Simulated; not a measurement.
# AlH3+ (doublet): inputs that go wrong at scale of all distances = 1.488

2 inputs are run for AlH3+ (doublet) as typed; the log has to tell whether the result can be used and what must change.

Computed with an electronic-structure code, Gaussian basis. Level: the settings change from run to run.

17 further runs of the same task are left out: 12 that didn't finish, 5 set aside as unsound or not needed.

**1. What is computed**

The geometry derives from a PBE0/def2-TZVP stationary point (not a proven minimum). All distances are scaled together.

4 atoms, charge 1, spin multiplicity 2.

Atoms are counted from 1 here; the program's logs count them from 0.

No contacts short enough for the rule that draws bonds.

**2. Try 1**

Contents of in.yaml:

```yaml
crystal:
  periodic: [false, false, false]
  atoms:
    - {symbol: Al, position_ang: [0.000000, 0.386559, -2.258183]}
    - {symbol: H, position_ang: [0.000000, 0.336559, -2.308183]}
    - {symbol: H, position_ang: [0.000000, 0.336569, 2.308182]}
    - {symbol: H, position_ang: [0.000000, -2.949259, 0.000007]}
basis:
  gaussian: {orbitals: aug-cc-pVDZ}
total_charge: 1
magnetization: {spin_polarized: false, initial_magnetization: 1}
hamiltonian: {xc: hf}
scf: {lower_state_search: off}
output: {orbitals: {seedname: orbitals}}
```

On the command line:

```
$ dft run in.yaml --threads 1 --pin off --events-out ev --progress --plain --max-ram 2393MiB
```

What it wrote:

```text
Functional definition: HF
  name "HF"
  cite "Fock, Z. Phys. 61, 126 (1930) doi:10.1007/BF01340294"
  parent pbe
  exchange = exact_x
  correlation = 0
these checks for a lower state are left out or cut short: stability, starts, cluster_reference, orbital_swaps, neighbouring_geometries, increment
627 factors; their error is unknown
mean field evaluation 1: about -4844.6625 eV, gradient 1.7e1 eV
mean field evaluation 2: about -4836.4074 eV, gradient 2.7e1 eV
mean field evaluation 4: about -4849.5005 eV, gradient 3.8e0 eV
mean field evaluation 8: about -4849.6996 eV, gradient 1.0e0 eV
mean field evaluation 16: about -4849.7462 eV, gradient 1.5e-1 eV
mean field -4849.99152585 eV, -178.2339011328 hartree, gradient 2.2e-6 eV, S^2 0.750000; 0 other end points of the search recorded, 0 dependent functions left out
reference -4849.99152585 eV, -178.2339011328 hartree; 8, 7 occupied and 46, 47 virtual orbitals, 627 factors
Total energy: -4849.99152585 eV, -178.2339011328 hartree
Checks for a lower state left out: stability, starts, cluster_reference, orbital_swaps, neighbouring_geometries, increment
```

Run time: 0.71 s. Hardware: 1 thread of Intel Xeon at 2.50GHz, shared host.

**Diagnosis.** The run converged, which proves nothing about the input. One atom lies on top of another. The shortest distance is 0.07 Å, against 2.32 Å in the geometry of step 1. Its energy belongs to another geometry. Cure: restore its position.

**3. Try 2**

Contents of in.yaml:

```yaml
crystal:
  periodic: [false, false, false]
  atoms:
    - {symbol: Al, position_ang: [0.000000, 0.085029, 0.000000]}
    - {symbol: H, position_ang: [0.000000, 0.336559, -2.308183]}
    - {symbol: H, position_ang: [0.000000, 0.336569, 2.308182]}
    - {symbol: H, position_ang: [0.000000, -2.949259, 0.000007]}
basis:
  gaussian: {orbitals: 6-31G}
total_charge: 1
magnetization: {spin_polarized: false, initial_magnetization: 1}
hamiltonian: {xc: r2scan}
correlation: {method: sc_nevpt2, electrons: all, active_space: {window: {electrons: 3, orbitals: 3}}}
accuracy: high
```

Launched as before.

What it wrote:

```text
Error: invalid value for `correlation.active_space`: it starts from restricted Hartree–Fock orbitals; set hamiltonian.xc: hf without magnetization.spin_polarized
```

It took 0.03 s on 1 thread of Intel Xeon at 2.50GHz, shared host.

What is wrong: The run was refused. An active space is asked on a functional's orbitals. To mend it, start from Hartree-Fock.

**4. How the runs ended**

```
try              level      ended                                                cause    time
  1     HF/aug-cc-pVDZ  converged                      one atom lies on top of another  0.71 s
  2  NEVPT2(3,3)/6-31G    refused  an active space is asked on a functional's orbitals  0.03 s
```

1 converged, 1 refused. The input that converges on a wrong geometry or spin is the dangerous one: no error points at it, so geometry and ⟨S²⟩ have to be checked.
